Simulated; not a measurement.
W (bcc (W type), Im-3m) is relaxed with the unnamed program at the LDA level (PAW). What lattice parameters of the conventional cell result?

a = 3.136 Å.

Measured, for comparison: a (Å) 3.160 [static lattice; 0 K; as given in Daniel Mejia-Rodriguez, S. B. Trickey, Physical review. B. (2018), arXiv:1807.09216] against 3.136. The calculation is for a static lattice.

The LDA relaxation kept the symmetry of its start. No spin polarisation was allowed. Spin–orbit coupling is left out wherever it is not named.

Potentials: the later of the program's two PAW sets.
